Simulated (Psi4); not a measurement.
# BHLYP/cc-pVDZ run of C4H4 (1-buten-3-yne)

What is the vertical ionisation energy of C4H4 (1-buten-3-yne) at BHLYP/cc-pVDZ? 

Program for the calculation: Psi4 1.11.

**Measured values to compare with.**

From NIST CCCBDB, for the gas: dipole moment 0.22 D.

The results are compared with them further down.

**1. Starting point**

C4H4 has 8 atoms, charge 0, and is taken as a singlet. As SMILES, `C#CC=C`. The shape is that of a PBE0-D4/def2-TZVP optimisation.

Bond lengths: C1–C2 1.203 Å, C2–C3 1.418 Å, C3–C4 1.332 Å, C1–H5 1.064 Å, C3–H6 1.087 Å, C4–H7 1.083 Å, C4–H8 1.083 Å. Angles: C1–C2–C3 178.4°, C2–C3–C4 124.2°, C2–C1–H5 179.5°, C2–C3–H6 116.0°, C4–C3–H6 119.8°, C3–C4–H7 120.7°, C3–C4–H8 121.4°, H7–C4–H8 117.8°.

**2. Energy and gradient at BHLYP/cc-pVDZ**

Contents of calc.py:

```python
import psi4

psi4.set_memory('2200 MB')
psi4.set_num_threads(1)
psi4.set_output_file('psi4.out', False)

mol = psi4.geometry("""
0 1
C     -1.091410     1.580200    -0.894340
C     -0.344360     0.836000    -0.315100
C      0.557310    -0.009980     0.378930
C      0.447630    -1.336260     0.433930
H     -1.757270     2.231190    -1.409380
H      1.379720     0.485740     0.888310
H      1.169620    -1.929270     0.981270
H     -0.361240    -1.857610    -0.063610
symmetry c1
""")

psi4.set_options({
    'puream': True,
    'e_convergence': 1e-09,
    'd_convergence': 1e-08,
    'scf_type': 'pk',
    'dft_radial_points': 99,
    'dft_spherical_points': 590,
})

E = psi4.gradient("bhhlyp/cc-pVDZ")
print('gradient / Eh bohr^-1')
print(E.np.round(6))
```

Run with:

```bash
$ python calc.py
```

psi4.out:

```text
[...]
  Running in c1 symmetry.
[...]
  Nuclear repulsion =   90.450175795155275
[...]
  Multiplicity = 1
[...]
  Nalpha       = 14
  Nbeta        = 14
[...]
    Number of basis functions: 76
[...]
   @RKS iter   1:  -154.49371991345132   -6.86469e-01   6.40169e-03 ADIIS/DIIS
[...]
   @RKS iter  12:  -154.64173156418167   -2.81375e-12   2.29764e-09 DIIS
[...]
    Orbital Energies [Eh]
    ---------------------
    Doubly Occupied:
       1A    -10.623838     2A    -10.609275     3A    -10.601679
       4A    -10.595436     5A     -0.924950     6A     -0.846076
       7A     -0.713202     8A     -0.609882     9A     -0.569300
      10A     -0.523020    11A     -0.449480    12A     -0.395580
      13A     -0.330495    14A     -0.291529
[...]
  @RKS Final Energy:  -154.64173156418167
   => Energetics <=
    Nuclear Repulsion Energy =             90.4501757951552747
    One-Electron Energy =                -385.3973864395654800
    Two-Electron Energy =                 152.2764393710711204
    DFT Exchange-Correlation Energy =     -11.9709602908425410
    Empirical Dispersion Energy =           0.0000000000000000
    VV10 Nonlocal Energy =                  0.0000000000000000
    Total Energy =                       -154.6417315641816685
[...]
 Multipole Moments:
 ------------------------------------------------------------------------------------
     Multipole            Electronic (a.u.)      Nuclear  (a.u.)        Total (a.u.)
 ------------------------------------------------------------------------------------
 L = 1.  Multiply by 2.5417464519 to convert [e a0] to [Debye]
 Dipole X            :         -0.6678328            0.7451945            0.0773617
 Dipole Y            :          1.7222796           -1.8506709           -0.1283913
 Dipole Z            :         -0.6209501            0.6859619            0.0650117
 Magnitude           :                                                    0.1633882
[...]
  -Total Gradient:
     Atom            X                  Y                   Z
    ------   -----------------  -----------------  -----------------
       1       -0.000618621327     0.000623812050    -0.000482033055
       2        0.004445176416    -0.004165889862     0.003414509944
       3       -0.004127750676     0.005239090520    -0.003308632771
       4       -0.000036058705    -0.001911074158     0.000160178242
       5        0.000555234463    -0.000527670878     0.000429610906
       6       -0.000145330439     0.000088944535    -0.000101320009
       7       -0.000602891070     0.000353646362    -0.000449392964
       8        0.000530128659     0.000299401739     0.000336977662
[...]
```

The script printed:

```text
gradient / Eh bohr^-1
[[-6.190e-04  6.240e-04 -4.820e-04]
 [ 4.445e-03 -4.166e-03  3.415e-03]
 [-4.128e-03  5.239e-03 -3.309e-03]
 [-3.600e-05 -1.911e-03  1.600e-04]
 [ 5.550e-04 -5.280e-04  4.300e-04]
 [-1.450e-04  8.900e-05 -1.010e-04]
 [-6.030e-04  3.540e-04 -4.490e-04]
 [ 5.300e-04  2.990e-04  3.370e-04]]
```

Wall time 44 s (1 thread of Intel Xeon at 2.50GHz (Skylake/Cascade Lake), shared host); peak memory 1.2 GiB.

**3. The doublet cation, same level**

Contents of c4h4.xyz:

```xyz
8
C4H4
C     -1.091410     1.580200    -0.894340
C     -0.344360     0.836000    -0.315100
C      0.557310    -0.009980     0.378930
C      0.447630    -1.336260     0.433930
H     -1.757270     2.231190    -1.409380
H      1.379720     0.485740     0.888310
H      1.169620    -1.929270     0.981270
H     -0.361240    -1.857610    -0.063610
```

Contents of c4h4.py:

```python
import psi4

psi4.set_memory('2200 MB')
psi4.set_num_threads(1)
psi4.set_output_file('c4h4.out', False)

with open('c4h4.xyz') as f:
    atoms = ''.join(f.readlines()[2:])
geom = psi4.geometry('1 2\n' + atoms + 'symmetry c1\nno_reorient\nno_com')

psi4.set_options({
    'basis': 'cc-pVDZ',
    'reference': 'uks',
    'puream': True,
    'e_convergence': 1e-09,
    'd_convergence': 1e-08,
    'scf_type': 'pk',
    'dft_radial_points': 99,
    'dft_spherical_points': 590,
    'maxiter': 100,
})

e_tot, wfn = psi4.gradient("BHHLYP", return_wfn=True)
psi4.oeprop(wfn, "LOWDIN_CHARGES", "MAYER_INDICES", "WIBERG_LOWDIN_INDICES", title="BHHLYP")
print('gradient / Eh bohr^-1')
print(e_tot.np.round(6))
print(f'energy = {wfn.energy():.10f} Eh')
```

Run with:

```bash
$ python c4h4.py
```

c4h4.out (excerpt; [...] marks lines left out):

```text
[...]
  Running in c1 symmetry.
[...]
  Nuclear repulsion =   90.450175795155275
[...]
  Multiplicity = 2
[...]
  Nalpha       = 14
  Nbeta        = 13
[...]
    Number of basis functions: 76
[...]
   @UKS iter   1:  -154.25275182745111   -4.45501e-01   3.73316e-03 DIIS/ADIIS
[...]
   @UKS iter  17:  -154.30616538669753   -6.82121e-12   6.76171e-09 DIIS
[...]
   @S^2 Observed:                7.859189472E-01
[...]
  @UKS Final Energy:  -154.30616538669753
   => Energetics <=
    Nuclear Repulsion Energy =             90.4501757951552747
    One-Electron Energy =                -378.0477026676763330
    Two-Electron Energy =                 145.0960962520755402
    DFT Exchange-Correlation Energy =     -11.8047347662520448
    Empirical Dispersion Energy =           0.0000000000000000
    VV10 Nonlocal Energy =                  0.0000000000000000
    Total Energy =                       -154.3061653866975291
[...]
 Multipole Moments:
 ------------------------------------------------------------------------------------
     Multipole            Electronic (a.u.)      Nuclear  (a.u.)        Total (a.u.)
 ------------------------------------------------------------------------------------
 L = 1.  Multiply by 2.5417464519 to convert [e a0] to [Debye]
 Dipole X            :          3.8492048           -4.0707535           -0.2215487
 Dipole Y            :         -9.8956101           10.1096757            0.2140657
 Dipole Z            :          3.5759876           -3.7471190           -0.1711314
 Magnitude           :                                                    0.3524115
[...]
  -Total Gradient:
     Atom            X                  Y                   Z
    ------   -----------------  -----------------  -----------------
       1        0.025794761444    -0.024995492589     0.019930297464
       2       -0.051179206323     0.054999997021    -0.040077010628
       3        0.010307141284    -0.076694124253     0.014472725554
       4        0.010492897841     0.051331751400     0.002107050416
       5        0.005103772592    -0.005367457927     0.003986242218
       6       -0.000287119414    -0.001949069318    -0.000001758132
       7       -0.001781700057     0.000852341827    -0.001293491274
       8        0.001549363302     0.001822190288     0.000875870383
[...]
```

On the terminal:

```text
gradient / Eh bohr^-1
[[ 2.5795e-02 -2.4995e-02  1.9930e-02]
 [-5.1179e-02  5.5000e-02 -4.0077e-02]
 [ 1.0307e-02 -7.6694e-02  1.4473e-02]
 [ 1.0493e-02  5.1332e-02  2.1070e-03]
 [ 5.1040e-03 -5.3670e-03  3.9860e-03]
 [-2.8700e-04 -1.9490e-03 -2.0000e-06]
 [-1.7820e-03  8.5200e-04 -1.2930e-03]
 [ 1.5490e-03  1.8220e-03  8.7600e-04]]
energy = -154.3061653867 Eh
```

Run time: 76 s. Hardware: 1 thread of Intel Xeon at 2.50GHz (Skylake/Cascade Lake), shared host; peak memory 1.2 GiB.

**4. Summary of results**

Level: BHLYP/cc-pVDZ.

| quantity | value |
| --- | --- |
| singlet C4H4: total energy | -154.64173 Eh |
| singlet C4H4: dipole moment | 0.42 D |
| singlet C4H4: HOMO energy | -7.93 eV |
| singlet C4H4: LUMO energy | 0.41 eV |
| singlet C4H4: HOMO–LUMO gap | 8.35 eV |
| singlet C4H4: largest force on an atom | 0.383 eV/Å |
| doublet cation: total energy | -154.30617 Eh |
| doublet cation: HOMO energy (highest over α and β) | -15.76 eV |
| doublet cation: LUMO energy (lowest over α and β) | -10.35 eV |
| doublet cation: ⟨S²⟩ | 0.786 |
| doublet cation: largest force on an atom | 4.379 eV/Å |
| vertical ionisation energy (to the doublet cation) | 9.131 eV |

Removing an electron at fixed nuclei costs 9.13 eV (211 kcal/mol). The largest force (singlet C4H4) is 0.38 eV/Å: the shape isn't a stationary point for this species at this level. The negative HOMO energy of the first species, 7.93 eV, lies 1.20 eV below that difference. At BHLYP/cc-pVDZ: Experiment gives 0.22 D for the dipole moment (NIST CCCBDB), so the computed value is 0.20 D (89 %) too high.
